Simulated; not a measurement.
# AlH− (doublet): one geometry, many settings at distance Al1–H2 = 1.917 Å, part 2 of 2

Gaussian basis; the settings change from run to run. The steps go on from the part before.

**8. CCSD(T) on UHF/aug-cc-pVDZ**

File in.yaml:

```yaml
crystal:
  periodic: [false, false, false]
  atoms:
    - {symbol: Al, position_ang: [0.000000, 0.000000, 0.000000]}
    - {symbol: H, position_ang: [0.000000, 0.000000, 1.917000]}
basis:
  gaussian: {orbitals: aug-cc-pVDZ}
total_charge: -1
magnetization: {spin_polarized: true, initial_magnetization: 1}
correlation: {method: ccsd_t, electrons: all, diis_vectors: 1}
```

On the command line:

```sh
> dft run in.yaml --threads 1 --pin off --events-out ev --progress --plain --max-ram 2393MiB
```

What it wrote:

```text
Functional definition: HF
  name "HF"
  cite "Fock, Z. Phys. 61, 126 (1930) doi:10.1007/BF01340294"
  parent pbe
  exchange = exact_x
  correlation = 0
356 factors; integrals over basis functions are off by at most 5.0e-4 eV
mean field evaluation 1: about -6596.1930 eV, gradient 5.9e0 eV
mean field evaluation 2: about -6596.1934 eV, gradient 5.8e0 eV
mean field evaluation 4: about -6597.1036 eV, gradient 1.1e0 eV
mean field evaluation 8: about -6597.2017 eV, gradient 4.7e-2 eV
mean field evaluation 16: about -6597.1927 eV, gradient 3.2e-1 eV
mean field evaluation 32: about -6597.2008 eV, gradient 1.0e-1 eV
mean field evaluation 64: about -6597.2017 eV, gradient 2.3e-6 eV
mean field evaluation 96: about -6596.6925 eV, gradient 1.0e0 eV
mean field evaluation 128: about -6597.2017 eV, gradient 2.8e-3 eV
mean field evaluation 160: about -6597.1899 eV, gradient 5.6e-1 eV
mean field evaluation 192: about -6597.1375 eV, gradient 1.4e0 eV
mean field evaluation 224: about -6597.1406 eV, gradient 7.1e-1 eV
mean field evaluation 256: about -6596.2834 eV, gradient 2.7e-2 eV
mean field evaluation 288: about -6595.8456 eV, gradient 1.9e-4 eV
mean field evaluation 320: about -6595.5587 eV, gradient 7.2e-3 eV
mean field evaluation 352: about -6595.3656 eV, gradient 1.6e0 eV
mean field evaluation 384: about -6595.5913 eV, gradient 1.9e0 eV
mean field evaluation 416: about -6595.4862 eV, gradient 5.1e-1 eV
mean field evaluation 448: about -6594.5452 eV, gradient 1.2e0 eV
mean field evaluation 480: about -6594.7792 eV, gradient 2.9e-1 eV
mean field evaluation 512: about -6594.7645 eV, gradient 1.9e-1 eV
mean field evaluation 544: about -6594.4212 eV, gradient 1.5e-1 eV
mean field evaluation 576: about -6594.3463 eV, gradient 1.2e0 eV
mean field evaluation 608: about -6597.2021 eV, gradient 1.0e-1 eV
mean field evaluation 640: about -6595.2321 eV, gradient 5.3e0 eV
mean field evaluation 672: about -6595.5586 eV, gradient 1.4e-2 eV
mean field evaluation 704: about -6595.4628 eV, gradient 5.6e-3 eV
mean field evaluation 736: about -6595.5581 eV, gradient 6.8e-2 eV
mean field evaluation 768: about -6595.0916 eV, gradient 1.8e-3 eV
mean field evaluation 800: about -6593.8604 eV, gradient 3.0e0 eV
mean field evaluation 832: about -6594.7379 eV, gradient 3.0e-1 eV
mean field evaluation 864: about -6594.0921 eV, gradient 3.3e-2 eV
mean field -6597.20226861 eV, -242.4427116272 hartree, gradient 3.1e-6 eV, S^2 0.806240; 27 other end points of the search recorded, 0 dependent functions left out
determinant -6597.20226861 eV, -242.4427116272 hartree, with singles and doubles -6599.68345684 eV, -242.5338936126 hartree
determinant -6596.28370288 eV, -242.4089549593 hartree, with singles and doubles -6598.58290893 eV, -242.4934492230 hartree
determinant -6596.28068213 eV, -242.4088439485 hartree, with singles and doubles -6598.60449242 eV, -242.4942424018 hartree
determinant -6595.84555336 eV, -242.3928532613 hartree, with singles and doubles -6598.25387769 eV, -242.4813575480 hartree
determinant -6595.83849090 eV, -242.3925937206 hartree, with singles and doubles -6598.28923170 eV, -242.4826567840 hartree
determinant -6595.55867106 eV, -242.3823105312 hartree, with singles and doubles -6597.77169053 eV, -242.4636374968 hartree
determinant -6595.53750468 eV, -242.3815326811 hartree, with singles and doubles -6597.99227970 eV, -242.4717439992 hartree
determinant -6595.46280874 eV, -242.3787876559 hartree, with singles and doubles -6597.64006700 eV, -242.4588004214 hartree
determinant -6595.09164603 eV, -242.3651476778 hartree, with singles and doubles -6597.28627012 eV, -242.4457986255 hartree
determinant -6594.41486809 eV, -242.3402765473 hartree, with singles and doubles -6596.27878869 eV, -242.4087743662 hartree
determinant -6594.09912509 eV, -242.3286732061 hartree, with singles and doubles -6595.92353629 eV, -242.3957190812 hartree
determinant -6597.20173128 eV, -242.4426918806 hartree, with singles and doubles -6599.68668695 eV, -242.5340123172 hartree
determinant -6597.20226861 eV, -242.4427116272 hartree, with singles and doubles -6599.68534081 eV, -242.5339628475 hartree
determinant -6597.20173128 eV, -242.4426918806 hartree, with singles and doubles -6599.68632833 eV, -242.5339991382 hartree
reference -6597.20173128 eV, -242.4426918806 hartree; 8, 7 occupied and 28, 29 virtual orbitals, 356 factors
second order -1.84657864 eV of doubles, -0.00000000 eV of singles
cycle   1  -2.48459575 eV  change    1.3e-6 eV  update   2.6e-6
perturbative correction -0.07345478 eV, -0.0026994133 hartree
Total energy: -6599.75978180 eV, -242.5366985035 hartree
```

Run time: 6.5 s. Hardware: 1 thread of Arm Neoverse V2, shared host.

From the report: ⟨S²⟩ of the determinant 0.772 (pure doublet: 0.75); correlation -2.5581 eV; T1 0.013; largest double amplitude 0.07.

**9. CCSDT(Q) on UHF/cc-pVTZ**

File in.yaml:

```yaml
crystal:
  periodic: [false, false, false]
  atoms:
    - {symbol: Al, position_ang: [0.000000, 0.000000, 0.000000]}
    - {symbol: H, position_ang: [0.000000, 0.000000, 1.917000]}
basis:
  gaussian: {orbitals: cc-pVTZ}
total_charge: -1
magnetization: {spin_polarized: true, initial_magnetization: 1}
correlation: {method: ccsdt_q, electrons: outside_noble_gas, diis_vectors: 1}
```

Same command.

What it wrote:

```text
Functional definition: HF
  name "HF"
  cite "Fock, Z. Phys. 61, 126 (1930) doi:10.1007/BF01340294"
  parent pbe
  exchange = exact_x
  correlation = 0
511 factors; integrals over basis functions are off by at most 1.6e-7 eV
mean field evaluation 1: about -6596.6327 eV, gradient 5.3e0 eV
mean field evaluation 2: about -6596.6360 eV, gradient 5.3e0 eV
mean field evaluation 4: about -6597.1524 eV, gradient 8.8e-1 eV
mean field evaluation 8: about -6597.1683 eV, gradient 3.7e-3 eV
mean field evaluation 16: about -6597.1661 eV, gradient 3.4e-1 eV
mean field evaluation 32: about -6597.0685 eV, gradient 2.0e0 eV
mean field evaluation 64: about -6597.1683 eV, gradient 2.2e-3 eV
mean field evaluation 96: about -6597.1714 eV, gradient 1.5e-6 eV
mean field evaluation 128: about -6595.4002 eV, gradient 9.9e-4 eV
mean field evaluation 160: about -6594.3991 eV, gradient 3.5e0 eV
mean field evaluation 192: about -6594.2379 eV, gradient 3.9e-2 eV
mean field evaluation 224: about -6595.4002 eV, gradient 6.6e-3 eV
mean field evaluation 256: about -6595.3328 eV, gradient 2.4e-4 eV
mean field evaluation 288: about -6594.2247 eV, gradient 3.2e-1 eV
mean field evaluation 320: about -6595.4002 eV, gradient 2.8e-2 eV
mean field evaluation 352: about -6595.3328 eV, gradient 1.4e-3 eV
mean field evaluation 384: about -6594.2233 eV, gradient 3.4e-1 eV
mean field -6597.17136322 eV, -242.4415758751 hartree, gradient 1.5e-6 eV, S^2 0.860004; 12 other end points of the search recorded, 0 dependent functions left out
determinant -6597.17136322 eV, -242.4415758751 hartree, with singles and doubles -6599.74804174 eV, -242.5362670640 hartree
determinant -6595.40020061 eV, -242.3764868496 hartree, with singles and doubles -6597.74699541 eV, -242.4627299680 hartree
determinant -6595.33281076 eV, -242.3740103184 hartree, with singles and doubles -6597.57380989 eV, -242.4563655174 hartree
determinant -6594.45129868 eV, -242.3416153467 hartree, with singles and doubles -6597.06545492 eV, -242.4376838168 hartree
determinant -6594.23888976 eV, -242.3338094631 hartree, with singles and doubles -6596.93373248 eV, -242.4328431063 hartree
determinant -6594.22793478 eV, -242.3334068748 hartree, with singles and doubles -6596.95978280 eV, -242.4338004381 hartree
determinant -6597.16827875 eV, -242.4414625227 hartree, with singles and doubles -6599.75404328 eV, -242.5364876165 hartree
determinant -6597.17136322 eV, -242.4415758751 hartree, with singles and doubles -6599.68555013 eV, -242.5339705398 hartree
determinant -6597.16827875 eV, -242.4414625227 hartree, with singles and doubles -6599.68822406 eV, -242.5340688050 hartree
5 core orbitals not correlated: weight in the atoms' cores, before any rotation towards them, 1.000 or more for the frozen orbitals, at most 0.000 for the correlated occupied ones
reference -6597.16827875 eV, -242.4414625227 hartree; 3, 2 occupied and 40, 41 virtual orbitals, 511 factors
second order -1.90155386 eV of doubles, -0.00000000 eV of singles
cycle   1  -2.29186586 eV  change   -3.9e-1 eV  update   7.6e-2
cycle   2  -2.59547075 eV  change   -3.0e-1 eV  update   3.8e-2
cycle   3  -2.61437169 eV  change   -1.9e-2 eV  update   1.2e-2
cycle   4  -2.62410285 eV  change   -9.7e-3 eV  update   5.7e-3
cycle   5  -2.62232187 eV  change    1.8e-3 eV  update   2.4e-3
cycle   6  -2.62239294 eV  change   -7.1e-5 eV  update   1.1e-3
cycle   7  -2.62184870 eV  change    5.4e-4 eV  update   6.2e-4
cycle   8  -2.62190810 eV  change   -5.9e-5 eV  update   3.9e-4
cycle   9  -2.62187789 eV  change    3.0e-5 eV  update   2.2e-4
cycle  10  -2.62198629 eV  change   -1.1e-4 eV  update   1.2e-4
cycle  11  -2.62200418 eV  change   -1.8e-5 eV  update   6.4e-5
cycle  12  -2.62203821 eV  change   -3.4e-5 eV  update   4.0e-5
cycle  13  -2.62204925 eV  change   -1.1e-5 eV  update   2.5e-5
cycle  14  -2.62206229 eV  change   -1.3e-5 eV  update   1.5e-5
cycle  15  -2.62206368 eV  change   -1.4e-6 eV  update   8.1e-6
cycle  16  -2.62206631 eV  change   -2.6e-6 eV  update   4.8e-6
cycle  17  -2.62206692 eV  change   -6.1e-7 eV  update   3.1e-6
cycle  18  -2.62206806 eV  change   -1.1e-6 eV  update   2.0e-6
cycle  19  -2.62206832 eV  change   -2.6e-7 eV  update   1.2e-6
cycle  20  -2.62206862 eV  change   -2.9e-7 eV  update   6.8e-7
cycle  21  -2.62206863 eV  change   -1.5e-8 eV  update   4.3e-7
perturbative correction -0.00257188 eV, -0.0000945149 hartree
Total energy: -6599.79291926 eV, -242.5379162824 hartree
```

Run time: 11 s. Hardware: 1 thread of Arm Neoverse V2, shared host.

From the report: ⟨S²⟩ of the determinant 0.780 (pure doublet: 0.75); correlation -2.6246 eV; T1 0.025; largest double amplitude 0.09.

**10. CCSDT(Q) on ROHF/aug-cc-pVDZ**

File in.yaml:

```yaml
crystal:
  periodic: [false, false, false]
  atoms:
    - {symbol: Al, position_ang: [0.000000, 0.000000, 0.000000]}
    - {symbol: H, position_ang: [0.000000, 0.000000, 1.917000]}
basis:
  gaussian: {orbitals: aug-cc-pVDZ}
total_charge: -1
magnetization: {spin_polarized: false, initial_magnetization: 1}
correlation: {method: ccsdt_q, electrons: valence}
```

The command is unchanged.

What it wrote:

```text
Functional definition: HF
  name "HF"
  cite "Fock, Z. Phys. 61, 126 (1930) doi:10.1007/BF01340294"
  parent pbe
  exchange = exact_x
  correlation = 0
597 factors; integrals over basis functions are off by at most 1.8e-7 eV
mean field evaluation 1: about -6596.1454 eV, gradient 8.1e0 eV
mean field evaluation 2: about -6596.1452 eV, gradient 8.1e0 eV
mean field evaluation 4: about -6597.0838 eV, gradient 1.1e0 eV
mean field evaluation 8: about -6597.1329 eV, gradient 3.9e-3 eV
mean field evaluation 16: about -6597.0839 eV, gradient 1.1e0 eV
mean field evaluation 32: about -6597.1325 eV, gradient 1.0e-1 eV
mean field evaluation 64: about -6597.0530 eV, gradient 2.0e0 eV
mean field evaluation 96: about -6596.2959 eV, gradient 7.5e-1 eV
mean field evaluation 128: about -6597.1329 eV, gradient 9.3e-3 eV
mean field evaluation 160: about -6595.8344 eV, gradient 1.2e-4 eV
mean field evaluation 192: about -6594.4849 eV, gradient 1.0e0 eV
mean field evaluation 224: about -6597.1329 eV, gradient 4.6e-2 eV
mean field evaluation 256: about -6596.0077 eV, gradient 9.2e-1 eV
mean field evaluation 288: about -6594.3961 eV, gradient 1.5e0 eV
mean field evaluation 320: about -6590.7393 eV, gradient 2.0e0 eV
mean field evaluation 352: about -6595.8346 eV, gradient 3.7e-2 eV
mean field evaluation 384: about -6594.4754 eV, gradient 2.0e-1 eV
mean field evaluation 416: about -6597.1329 eV, gradient 1.4e-3 eV
mean field evaluation 448: about -6595.8344 eV, gradient 2.3e-1 eV
mean field evaluation 480: about -6595.5160 eV, gradient 4.4e-4 eV
mean field evaluation 512: about -6594.4721 eV, gradient 2.0e-1 eV
mean field -6597.13291136 eV, -242.4401627951 hartree, gradient 1.9e-6 eV, S^2 0.750000; 14 other end points of the search recorded, 0 dependent functions left out
mean field evaluation 544: about -6596.9913 eV, gradient 1.9e0 eV
mean field evaluation 576: about -6597.0886 eV, gradient 9.7e-1 eV
mean field evaluation 608: about -6596.6005 eV, gradient 2.3e0 eV
determinant -6597.13291136 eV, -242.4401627951 hartree, with singles and doubles -6599.54929716 eV, -242.5289633353 hartree
determinant -6596.27953787 eV, -242.4088018979 hartree, with singles and doubles -6598.46902363 eV, -242.4892640154 hartree
determinant -6595.83435148 eV, -242.3924415998 hartree, with singles and doubles -6598.15373855 eV, -242.4776775024 hartree
determinant -6595.51598307 eV, -242.3807417766 hartree, with singles and doubles -6597.87075289 eV, -242.4672779711 hartree
determinant -6594.47304211 eV, -242.3424144033 hartree, with singles and doubles -6597.14922761 eV, -242.4407624063 hartree
determinant -6594.41451607 eV, -242.3402636110 hartree, with singles and doubles -6596.77655181 eV, -242.4270668234 hartree
5 core orbitals not correlated: weight in the atoms' cores, before any rotation towards them, 1.000 or more for the frozen orbitals, at most 0.000 for the correlated occupied ones
reference -6597.13291136 eV, -242.4401627951 hartree; 3, 2 occupied and 28, 29 virtual orbitals, 597 factors
second order -1.75270327 eV of doubles, -0.03120555 eV of singles
cycle   1  -2.21059312 eV  change   -4.3e-1 eV  update   7.8e-2
cycle   2  -2.49021431 eV  change   -2.8e-1 eV  update   3.7e-2
cycle   3  -2.50509582 eV  change   -1.5e-2 eV  update   1.1e-2
cycle   4  -2.51292468 eV  change   -7.8e-3 eV  update   5.7e-3
cycle   5  -2.51253551 eV  change    3.9e-4 eV  update   2.3e-3
cycle   6  -2.51091226 eV  change    1.6e-3 eV  update   1.2e-3
cycle   7  -2.51092773 eV  change   -1.5e-5 eV  update   5.8e-4
cycle   8  -2.51127514 eV  change   -3.5e-4 eV  update   2.5e-4
cycle   9  -2.51118768 eV  change    8.7e-5 eV  update   1.0e-4
cycle  10  -2.51108647 eV  change    1.0e-4 eV  update   4.0e-5
cycle  11  -2.51108747 eV  change   -1.0e-6 eV  update   1.7e-5
cycle  12  -2.51109567 eV  change   -8.2e-6 eV  update   9.1e-6
cycle  13  -2.51110466 eV  change   -9.0e-6 eV  update   3.8e-6
cycle  14  -2.51110440 eV  change    2.5e-7 eV  update   1.8e-6
cycle  15  -2.51110312 eV  change    1.3e-6 eV  update   9.0e-7
cycle  16  -2.51110299 eV  change    1.3e-7 eV  update   3.6e-7
perturbative correction -0.00244909 eV, -0.0000900024 hartree
Total energy: -6599.64646344 eV, -242.5325341304 hartree
```

Run time: 4.2 s. Hardware: 1 thread of Arm Neoverse V2, shared host.

From the report: correlation -2.5136 eV; T1 0.028; largest double amplitude 0.08.

**11. The runs in one table**

Where basis and cores are those of an earlier FCI/aug-cc-pVDZ run (-6599.6472 eV), and the state is the same kind, the miss against it is given.

```
                                                          level         correlated  functions  energy (eV)  from FCI (meV)    time
                         HF/aug-cc-pVDZ (beside a point charge)                            36   -6595.9418                   0.6 s
                              BCCD/def2-SVPD (on PBE0 orbitals)  outside noble gas         32   -6596.8987                   1.8 s
                                                  HF/cc-pVTZ-DK                            48   -6608.8961                  0.21 s
                                         CCSDT(Q) on ROHF/6-31G  outside noble gas         15   -6597.4441                  0.99 s
MRCISD+Q(3,7)/def2-SVP (mean of several states, relativity set)  outside noble gas         23   -6606.0314                   1.6 s
                                       CCSD on UHF/x2c-TZVPPall  outside noble gas         56   -6611.4088                   8.5 s
                                     CCSD(T) on UHF/aug-cc-pVDZ                all         36   -6599.7598                   6.5 s
                                        CCSDT(Q) on UHF/cc-pVTZ  outside noble gas         48   -6599.7929                    11 s
                                   CCSDT(Q) on ROHF/aug-cc-pVDZ            valence         36   -6599.6465             0.7   4.2 s
```

**12. Results**

The summary covers parts 1 to 2.

```
quantity                          value
    runs                              9
quickest          HF/cc-pVTZ-DK, 0.21 s
 slowest  CCSDT(Q) on UHF/cc-pVTZ, 11 s
```

**Reading.** Total energies in different bases, with other cores or another treatment of relativity can't be set against each other. CCSDT(Q) on UHF/cc-pVTZ took 53 times as long as HF/cc-pVTZ-DK; the jobs differ in more than the method.
